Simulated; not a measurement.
# CHAl+ (doublet): correlated methods under varied settings

Aim: run CHAl+ (doublet) at one geometry under a spread of methods and options, and see what each costs and gives.

Computed with an electronic-structure code, Gaussian basis. Level: the settings change from run to run.

22 further runs of the same task are left out: 4 that didn't finish, 18 set aside as unsound or not needed.

## Step 1: The geometry

The geometry is a PBE0/def2-TZVP stationary point (not a proven minimum) of the parent state, kept for this charge and spin.

3 atoms, charge 1, spin multiplicity 2.

Atoms are counted from 1 here; the program's logs count them from 0.

Bond lengths: Al1–C2 1.916 Å, Al1–H3 1.601 Å. Angles: C2–Al1–H3 180.0°.

Coordinates:

```
Al    0.0000    0.0000    0.1051
C     0.0000    0.0000   -1.8111
H     0.0000    0.0000    1.7060
```

## Step 2: MRCISD+Q(relaxed)(1,6)/6-31G

The input, in.yaml:

```yaml
crystal:
  periodic: [false, false, false]
  atoms:
    - {symbol: Al, position_ang: [0.000000, 0.000000, 0.105100]}
    - {symbol: C, position_ang: [0.000000, 0.000000, -1.811100]}
    - {symbol: H, position_ang: [0.000000, 0.000000, 1.706000]}
basis:
  gaussian: {orbitals: 6-31G}
total_charge: 1
magnetization: {spin_polarized: false, initial_magnetization: 1}
correlation: {method: fic_mrcisd_q_relaxed, electrons: outside_noble_gas, active_space: {window: {electrons: 1, orbitals: 6}}}
```

Launch:

```console
dft run in.yaml --threads 1 --pin off --events-out ev --progress --plain --max-ram 2393MiB
```

Standard output:

```text
Functional definition: HF
  name "HF"
  cite "Fock, Z. Phys. 61, 126 (1930) doi:10.1007/BF01340294"
  parent pbe
  exchange = exact_x
  correlation = 0
297 factors; integrals over basis functions are off by at most 1.3e-4 eV
mean field evaluation 1: about -7614.1779 eV, gradient 1.2e1 eV
mean field evaluation 2: about -7614.1789 eV, gradient 1.1e1 eV
mean field evaluation 4: about -7614.7627 eV, gradient 1.6e0 eV
mean field evaluation 8: about -7614.7747 eV, gradient 6.4e-4 eV
mean field evaluation 16: about -7613.5926 eV, gradient 1.3e-1 eV
mean field evaluation 32: about -7607.5047 eV, gradient 2.7e1 eV
mean field evaluation 64: about -7613.2418 eV, gradient 7.0e0 eV
mean field evaluation 96: about -7614.6826 eV, gradient 3.1e0 eV
mean field -7614.77468196 eV, -279.8378080825 hartree, gradient 6.5e-6 eV, S^2 0.750000; 9 other end points of the search recorded, 0 dependent functions left out
reference -7614.77468196 eV, -279.8378080825 hartree; 10, 9 occupied and 14, 15 virtual orbitals, 297 factors
state -7614.77468196 eV, -279.8378080825 hartree
contracted CI cycle   1: correlation 0.00000000 eV, 0.0000000000 hartree, residual 1.00e1 eV
contracted CI cycle   2: correlation -2.30211556 eV, -0.0846011865 hartree, residual 2.46e0 eV
contracted CI cycle   3: correlation -2.50074972 eV, -0.0919008571 hartree, residual 1.29e0 eV
contracted CI cycle   4: correlation -2.55769201 eV, -0.0939934476 hartree, residual 5.63e-1 eV
contracted CI cycle   5: correlation -2.57105879 eV, -0.0944846680 hartree, residual 2.97e-1 eV
contracted CI cycle   6: correlation -2.57514618 eV, -0.0946348768 hartree, residual 2.00e-1 eV
contracted CI cycle   7: correlation -2.57708160 eV, -0.0947060021 hartree, residual 1.26e-1 eV
contracted CI cycle   8: correlation -2.57773146 eV, -0.0947298838 hartree, residual 5.85e-2 eV
contracted CI cycle   9: correlation -2.57784144 eV, -0.0947339255 hartree, residual 2.41e-2 eV
contracted CI cycle  10: correlation -2.57786035 eV, -0.0947346206 hartree, residual 1.08e-2 eV
contracted CI cycle  11: correlation -2.57786417 eV, -0.0947347611 hartree, residual 4.94e-3 eV
contracted CI cycle  12: correlation -2.57786495 eV, -0.0947347896 hartree, residual 2.14e-3 eV
contracted CI cycle  13: correlation -2.57786511 eV, -0.0947347954 hartree, residual 8.74e-4 eV
state -7614.77468196 eV, -279.8378080825 hartree; corrected -7617.60199719 eV, -279.9417100007 hartree
WARN: 5 active orbitals are nearly empty or full. The corrections depend on them more than the energy does, and are more stable in an active space without them
Total energy: -7617.60199719 eV, -279.9417100007 hartree
```

It took 1.5 s on 1 thread of Arm Neoverse V1, shared host.

From the report: 2 determinants; active occupations 1.00, 0.00, 0.00, 0.00, 0.00, 0.00. The report marks this result as in doubt.

## Step 3: MP2 on ROHF/def2-SVPD

The input, in.yaml:

```yaml
crystal:
  periodic: [false, false, false]
  atoms:
    - {symbol: Al, position_ang: [0.000000, 0.000000, 0.105100]}
    - {symbol: C, position_ang: [0.000000, 0.000000, -1.811100]}
    - {symbol: H, position_ang: [0.000000, 0.000000, 1.706000]}
basis:
  gaussian: {orbitals: def2-SVPD}
total_charge: 1
magnetization: {spin_polarized: false, initial_magnetization: 1}
correlation: {method: mp2, electrons: outside_noble_gas}
accuracy: high
```

The command is unchanged.

Standard output:

```text
Functional definition: HF
  name "HF"
  cite "Fock, Z. Phys. 61, 126 (1930) doi:10.1007/BF01340294"
  parent pbe
  exchange = exact_x
  correlation = 0
916 factors; integrals over basis functions are off by at most 3.4e-9 eV
mean field evaluation 1: about -7612.2007 eV, gradient 1.3e1 eV
mean field evaluation 2: about -7612.2024 eV, gradient 1.3e1 eV
mean field evaluation 4: about -7612.9491 eV, gradient 1.6e0 eV
mean field evaluation 8: about -7612.9610 eV, gradient 4.1e-4 eV
mean field evaluation 16: about -7610.6333 eV, gradient 7.4e0 eV
mean field evaluation 32: about -7604.9919 eV, gradient 1.7e-8 eV
mean field evaluation 64: about -7605.3466 eV, gradient 2.4e0 eV
mean field evaluation 96: about -7611.8851 eV, gradient 3.5e-1 eV
mean field -7612.96098456 eV, -279.7711559322 hartree, gradient 1.2e-8 eV, S^2 0.750000; 9 other end points of the search recorded, 0 dependent functions left out
mean field evaluation 128: about -7613.7741 eV, gradient 1.7e-4 eV
unrestricted determinant -7613.77407467 eV, -279.8010364426 hartree, S^2 1.6126
6 core orbitals not correlated: weight in the atoms' cores, before any rotation towards them, 1.000 or more for the frozen orbitals, at most 0.000 for the correlated occupied ones
reference -7612.96098456 eV, -279.7711559322 hartree; 4, 3 occupied and 42, 43 virtual orbitals, 916 factors
second order -3.18882436 eV of doubles, -0.05786932 eV of singles
Total energy: -7616.20767824 eV, -279.8904697242 hartree
```

Wall time 2 s (1 thread of Arm Neoverse V1, shared host).

## Step 4: NEVPT4(SD)(1,6)/cc-pVDZ

in.yaml: that of step 3 with these lines changed.

```diff
@@ -7,6 +7,5 @@
 basis:
-  gaussian: {orbitals: def2-SVPD}
+  gaussian: {orbitals: cc-pVDZ}
 total_charge: 1
 magnetization: {spin_polarized: false, initial_magnetization: 1}
-correlation: {method: mp2, electrons: outside_noble_gas}
-accuracy: high
+correlation: {method: fic_nevpt4_sd, electrons: valence, active_space: {window: {electrons: 1, orbitals: 6}, states: [{multiplicity: 2, weights: [1, 0.5, 1, 0.5]}]}}
```

Same command.

Standard output:

```text
Functional definition: HF
  name "HF"
  cite "Fock, Z. Phys. 61, 126 (1930) doi:10.1007/BF01340294"
  parent pbe
  exchange = exact_x
  correlation = 0
662 factors; integrals over basis functions are off by at most 2.1e-7 eV
mean field evaluation 1: about -7615.4017 eV, gradient 1.3e1 eV
mean field evaluation 2: about -7615.4022 eV, gradient 1.3e1 eV
mean field evaluation 4: about -7616.0937 eV, gradient 1.5e0 eV
mean field evaluation 8: about -7616.1047 eV, gradient 3.3e-4 eV
mean field evaluation 16: about -7614.8968 eV, gradient 1.2e-1 eV
mean field evaluation 32: about -7597.3361 eV, gradient 3.9e1 eV
mean field evaluation 64: about -7614.5003 eV, gradient 4.1e0 eV
mean field evaluation 96: about -7614.8952 eV, gradient 5.2e-4 eV
mean field -7616.10468097 eV, -279.8866846444 hartree, gradient 8.3e-7 eV, S^2 0.750000; 12 other end points of the search recorded, 0 dependent functions left out
reference -7616.10468097 eV, -279.8866846444 hartree; 10, 9 occupied and 27, 28 virtual orbitals, 662 factors
state -7615.87523625 eV, -279.8782527066 hartree
state -7615.87392534 eV, -279.8782045315 hartree
state -7610.98117506 eV, -279.6983992752 hartree
state -7609.91860649 eV, -279.6593506006 hartree
state -7615.87523625 eV, -279.8782527066 hartree; corrected -7620.14977556 eV, -280.0353391288 hartree
state -7615.87392534 eV, -279.8782045315 hartree; corrected -7620.15564555 eV, -280.0355548469 hartree
state -7610.98117506 eV, -279.6983992752 hartree; corrected -7615.21106756 eV, -279.8538449575 hartree
state -7609.91860649 eV, -279.6593506006 hartree; corrected -7614.73293425 eV, -279.8362738825 hartree
WARN: 2 active orbitals are nearly empty or full. The corrections depend on them more than the energy does, and are more stable in an active space without them
Total energy: -7617.60171101 eV, -279.9416994837 hartree
```

It took 3.3 s on 1 thread of Arm Neoverse V1, shared host.

From the report: 4 determinants; active occupations (of the averaged states) 0.33, 0.33, 0.17, 0.17, 0.00, 0.00. The report marks this result as in doubt.

## Step 5: CCSD on ROHF/6-31G

The input, in.yaml:

```yaml
crystal:
  periodic: [false, false, false]
  atoms:
    - {symbol: Al, position_ang: [0.000000, 0.000000, 0.105100]}
    - {symbol: C, position_ang: [0.000000, 0.000000, -1.811100]}
    - {symbol: H, position_ang: [0.000000, 0.000000, 1.706000]}
basis:
  gaussian: {orbitals: 6-31G, point_charges: [{charge: 0.50, position_ang: [4.657, -0.218, 0.539]}]}
total_charge: 1
magnetization: {spin_polarized: false, initial_magnetization: 1}
correlation: {method: ccsd, electrons: valence}
scf: {lower_state_search: off}
```

The command is unchanged.

Standard output:

```text
Functional definition: HF
  name "HF"
  cite "Fock, Z. Phys. 61, 126 (1930) doi:10.1007/BF01340294"
  parent pbe
  exchange = exact_x
  correlation = 0
these checks for a lower state are left out or cut short: stability, starts, cluster_reference, orbital_swaps, neighbouring_geometries, increment
297 factors; integrals over basis functions are off by at most 1.3e-4 eV
mean field evaluation 1: about -7612.6397 eV, gradient 1.1e1 eV
mean field evaluation 2: about -7612.6407 eV, gradient 1.1e1 eV
mean field evaluation 4: about -7613.2036 eV, gradient 1.6e0 eV
mean field evaluation 8: about -7613.2160 eV, gradient 1.1e-3 eV
mean field -7613.21595054 eV, -279.7805257592 hartree, gradient 1.2e-6 eV, S^2 0.750000; 0 other end points of the search recorded, 0 dependent functions left out
6 core orbitals not correlated: weight in the atoms' cores, before any rotation towards them, 1.000 or more for the frozen orbitals, at most 0.000 for the correlated occupied ones
reference -7613.21595054 eV, -279.7805257592 hartree; 4, 3 occupied and 14, 15 virtual orbitals, 297 factors
second order -1.87052917 eV of doubles, -0.00912786 eV of singles
cycle   1  -2.34864781 eV  change   -4.7e-1 eV  update   7.8e-2
cycle   2  -2.66317100 eV  change   -3.1e-1 eV  update   4.1e-2
cycle   3  -2.72403549 eV  change   -6.1e-2 eV  update   1.8e-2
cycle   4  -2.73134624 eV  change   -7.3e-3 eV  update   9.2e-3
cycle   5  -2.73515973 eV  change   -3.8e-3 eV  update   5.0e-3
cycle   6  -2.73698662 eV  change   -1.8e-3 eV  update   2.9e-3
cycle   7  -2.73762851 eV  change   -6.4e-4 eV  update   1.4e-3
cycle   8  -2.73873333 eV  change   -1.1e-3 eV  update   5.8e-4
cycle   9  -2.73867774 eV  change    5.6e-5 eV  update   2.8e-4
cycle  10  -2.73866950 eV  change    8.2e-6 eV  update   1.9e-4
cycle  11  -2.73869326 eV  change   -2.4e-5 eV  update   1.5e-4
cycle  12  -2.73872256 eV  change   -2.9e-5 eV  update   1.2e-4
cycle  13  -2.73871580 eV  change    6.8e-6 eV  update   8.8e-5
cycle  14  -2.73863456 eV  change    8.1e-5 eV  update   5.2e-5
cycle  15  -2.73863598 eV  change   -1.4e-6 eV  update   2.1e-5
cycle  16  -2.73865226 eV  change   -1.6e-5 eV  update   1.1e-5
cycle  17  -2.73866167 eV  change   -9.4e-6 eV  update   6.8e-6
cycle  18  -2.73866195 eV  change   -2.8e-7 eV  update   4.4e-6
Total energy: -7615.95461249 eV, -279.8811697297 hartree
Checks for a lower state left out: stability, starts, cluster_reference, orbital_swaps, neighbouring_geometries, increment
```

Wall time 0.24 s (1 thread of Arm Neoverse V1, shared host).

From the report: correlation -2.7387 eV; T1 0.028; largest double amplitude 0.09.

## Step 6: MRCISD+Q(relaxed)(3,7)/6-31G*

The input, in.yaml:

```yaml
crystal:
  periodic: [false, false, false]
  atoms:
    - {symbol: Al, position_ang: [0.000000, 0.000000, 0.105100]}
    - {symbol: C, position_ang: [0.000000, 0.000000, -1.811100]}
    - {symbol: H, position_ang: [0.000000, 0.000000, 1.706000]}
basis:
  gaussian: {orbitals: "6-31G*"}
total_charge: 1
magnetization: {spin_polarized: false, initial_magnetization: 1}
correlation: {method: fic_mrcisd_q_relaxed, electrons: outside_noble_gas, active_space: {window: {electrons: 3, orbitals: 7}, states: [{multiplicity: 2, weights: [1, 0.5, 1]}], root: 0}}
accuracy: high
scf: {lower_state_search: full}
```

Same command.

Standard output:

```text
Functional definition: HF
  name "HF"
  cite "Fock, Z. Phys. 61, 126 (1930) doi:10.1007/BF01340294"
  parent pbe
  exchange = exact_x
  correlation = 0
654 factors; integrals over basis functions are off by at most 3.5e-9 eV
mean field evaluation 1: about -7614.8609 eV, gradient 1.3e1 eV
mean field evaluation 2: about -7614.8886 eV, gradient 1.3e1 eV
mean field evaluation 4: about -7615.5560 eV, gradient 1.6e0 eV
mean field evaluation 8: about -7615.5682 eV, gradient 3.2e-4 eV
mean field evaluation 16: about -7602.9320 eV, gradient 2.5e1 eV
mean field evaluation 32: about -7606.5992 eV, gradient 9.1e0 eV
mean field evaluation 64: about -7607.6384 eV, gradient 1.5e-8 eV
mean field evaluation 96: about -7615.5560 eV, gradient 1.2e0 eV
mean field evaluation 128: about -7614.3614 eV, gradient 1.5e-3 eV
mean field evaluation 160: about -7615.5322 eV, gradient 1.7e-1 eV
mean field evaluation 192: about -7615.5251 eV, gradient 6.3e-1 eV
mean field evaluation 224: about -7615.5032 eV, gradient 1.6e0 eV
mean field evaluation 256: about -7612.4893 eV, gradient 1.9e-8 eV
mean field -7615.56820614 eV, -279.8669695580 hartree, gradient 3.4e-8 eV, S^2 0.750000; 18 other end points of the search recorded, 0 dependent functions left out
reference -7615.56820614 eV, -279.8669695580 hartree; 10, 9 occupied and 26, 27 virtual orbitals, 654 factors
state -7616.64906040 eV, -279.9066902197 hartree
state -7616.55501836 eV, -279.9032342383 hartree
state -7615.55811156 eV, -279.8665985890 hartree
contracted CI cycle   1: correlation 0.00000000 eV, 0.0000000000 hartree, residual 1.29e1 eV
contracted CI cycle   2: correlation -2.55516987 eV, -0.0939007607 hartree, residual 3.61e0 eV
contracted CI cycle   3: correlation -2.79279023 eV, -0.1026331478 hartree, residual 1.49e0 eV
contracted CI cycle   4: correlation -2.83887723 eV, -0.1043268139 hartree, residual 7.72e-1 eV
contracted CI cycle   5: correlation -2.85127746 eV, -0.1047825140 hartree, residual 3.84e-1 eV
contracted CI cycle   6: correlation -2.85431317 eV, -0.1048940741 hartree, residual 1.89e-1 eV
contracted CI cycle   7: correlation -2.85504096 eV, -0.1049208202 hartree, residual 9.66e-2 eV
contracted CI cycle   8: correlation -2.85521158 eV, -0.1049270901 hartree, residual 4.99e-2 eV
contracted CI cycle   9: correlation -2.85525869 eV, -0.1049288216 hartree, residual 2.25e-2 eV
contracted CI cycle  10: correlation -2.85526860 eV, -0.1049291858 hartree, residual 1.12e-2 eV
contracted CI cycle  11: correlation -2.85527110 eV, -0.1049292775 hartree, residual 5.03e-3 eV
contracted CI cycle  12: correlation -2.85527162 eV, -0.1049292965 hartree, residual 2.28e-3 eV
contracted CI cycle  13: correlation -2.85527172 eV, -0.1049293004 hartree, residual 1.08e-3 eV
contracted CI cycle  14: correlation -2.85527174 eV, -0.1049293012 hartree, residual 4.78e-4 eV
contracted CI cycle  15: correlation -2.85527175 eV, -0.1049293014 hartree, residual 2.15e-4 eV
contracted CI cycle  16: correlation -2.85527175 eV, -0.1049293014 hartree, residual 9.42e-5 eV
contracted CI cycle  17: correlation -2.85527175 eV, -0.1049293014 hartree, residual 4.19e-5 eV
contracted CI cycle  18: correlation -2.85527175 eV, -0.1049293014 hartree, residual 1.99e-5 eV
contracted CI cycle  19: correlation -2.85527175 eV, -0.1049293014 hartree, residual 8.40e-6 eV
contracted CI cycle  20: correlation -2.85527175 eV, -0.1049293014 hartree, residual 3.61e-6 eV
contracted CI cycle  21: correlation -2.85527175 eV, -0.1049293014 hartree, residual 1.81e-6 eV
state -7616.64906040 eV, -279.9066902197 hartree; corrected -7619.70107652 eV, -280.0188497434 hartree
contracted CI cycle   1: correlation 0.00000000 eV, 0.0000000000 hartree, residual 1.31e1 eV
contracted CI cycle   2: correlation -2.64701350 eV, -0.0972759520 hartree, residual 3.54e0 eV
contracted CI cycle   3: correlation -2.87733981 eV, -0.1057402878 hartree, residual 1.49e0 eV
contracted CI cycle   4: correlation -2.92406469 eV, -0.1074573954 hartree, residual 7.59e-1 eV
contracted CI cycle   5: correlation -2.93609597 eV, -0.1078995368 hartree, residual 3.73e-1 eV
contracted CI cycle   6: correlation -2.93907107 eV, -0.1080088698 hartree, residual 1.87e-1 eV
contracted CI cycle   7: correlation -2.93979208 eV, -0.1080353665 hartree, residual 9.08e-2 eV
contracted CI cycle   8: correlation -2.93994885 eV, -0.1080411275 hartree, residual 4.35e-2 eV
contracted CI cycle   9: correlation -2.93998259 eV, -0.1080423674 hartree, residual 2.05e-2 eV
contracted CI cycle  10: correlation -2.93999102 eV, -0.1080426771 hartree, residual 1.06e-2 eV
contracted CI cycle  11: correlation -2.93999320 eV, -0.1080427574 hartree, residual 4.76e-3 eV
contracted CI cycle  12: correlation -2.93999364 eV, -0.1080427735 hartree, residual 2.22e-3 eV
contracted CI cycle  13: correlation -2.93999374 eV, -0.1080427770 hartree, residual 1.07e-3 eV
contracted CI cycle  14: correlation -2.93999376 eV, -0.1080427779 hartree, residual 4.77e-4 eV
contracted CI cycle  15: correlation -2.93999376 eV, -0.1080427780 hartree, residual 2.01e-4 eV
contracted CI cycle  16: correlation -2.93999377 eV, -0.1080427781 hartree, residual 8.72e-5 eV
contracted CI cycle  17: correlation -2.93999377 eV, -0.1080427781 hartree, residual 4.13e-5 eV
contracted CI cycle  18: correlation -2.93999377 eV, -0.1080427781 hartree, residual 1.91e-5 eV
contracted CI cycle  19: correlation -2.93999377 eV, -0.1080427781 hartree, residual 8.17e-6 eV
contracted CI cycle  20: correlation -2.93999377 eV, -0.1080427781 hartree, residual 3.43e-6 eV
contracted CI cycle  21: correlation -2.93999377 eV, -0.1080427781 hartree, residual 1.57e-6 eV
state -7616.55501836 eV, -279.9032342383 hartree; corrected -7619.70062618 eV, -280.0188331934 hartree
contracted CI cycle   1: correlation 0.00000000 eV, 0.0000000000 hartree, residual 1.32e1 eV
contracted CI cycle   2: correlation -2.68931462 eV, -0.0988304895 hartree, residual 3.43e0 eV
contracted CI cycle   3: correlation -2.91792160 eV, -0.1072316411 hartree, residual 1.42e0 eV
contracted CI cycle   4: correlation -2.96462043 eV, -0.1089477913 hartree, residual 7.66e-1 eV
contracted CI cycle   5: correlation -2.97701481 eV, -0.1094032763 hartree, residual 3.74e-1 eV
contracted CI cycle   6: correlation -2.98013297 eV, -0.1095178667 hartree, residual 1.91e-1 eV
contracted CI cycle   7: correlation -2.98085444 eV, -0.1095443803 hartree, residual 9.53e-2 eV
contracted CI cycle   8: correlation -2.98102710 eV, -0.1095507253 hartree, residual 4.75e-2 eV
contracted CI cycle   9: correlation -2.98107644 eV, -0.1095525384 hartree, residual 2.44e-2 eV
contracted CI cycle  10: correlation -2.98108844 eV, -0.1095529796 hartree, residual 1.24e-2 eV
contracted CI cycle  11: correlation -2.98109195 eV, -0.1095531084 hartree, residual 6.68e-3 eV
contracted CI cycle  12: correlation -2.98109304 eV, -0.1095531484 hartree, residual 3.94e-3 eV
contracted CI cycle  13: correlation -2.98109343 eV, -0.1095531629 hartree, residual 2.46e-3 eV
contracted CI cycle  14: correlation -2.98109358 eV, -0.1095531684 hartree, residual 1.41e-3 eV
contracted CI cycle  15: correlation -2.98109363 eV, -0.1095531702 hartree, residual 8.40e-4 eV
contracted CI cycle  16: correlation -2.98109365 eV, -0.1095531708 hartree, residual 4.72e-4 eV
contracted CI cycle  17: correlation -2.98109365 eV, -0.1095531710 hartree, residual 2.30e-4 eV
contracted CI cycle  18: correlation -2.98109365 eV, -0.1095531710 hartree, residual 1.05e-4 eV
contracted CI cycle  19: correlation -2.98109365 eV, -0.1095531710 hartree, residual 5.34e-5 eV
contracted CI cycle  20: correlation -2.98109365 eV, -0.1095531710 hartree, residual 2.75e-5 eV
contracted CI cycle  21: correlation -2.98109365 eV, -0.1095531710 hartree, residual 1.37e-5 eV
contracted CI cycle  22: correlation -2.98109365 eV, -0.1095531710 hartree, residual 6.02e-6 eV
contracted CI cycle  23: correlation -2.98109365 eV, -0.1095531710 hartree, residual 2.44e-6 eV
contracted CI cycle  24: correlation -2.98109365 eV, -0.1095531710 hartree, residual 1.01e-6 eV
contracted CI cycle  25: correlation -2.98109365 eV, -0.1095531710 hartree, residual 4.28e-7 eV
state -7615.55811156 eV, -279.8665985890 hartree; corrected -7618.78172589 eV, -279.9850642308 hartree
Total energy: -7619.70107652 eV, -280.0188497434 hartree
```

It took 8 s on 1 thread of Arm Neoverse V1, shared host.

From the report: 72 determinants; active occupations (of the averaged states) 1.52, 0.84, 0.59, 0.02, 0.01, 0.01, 0.00.

[end of part 1 of 2]
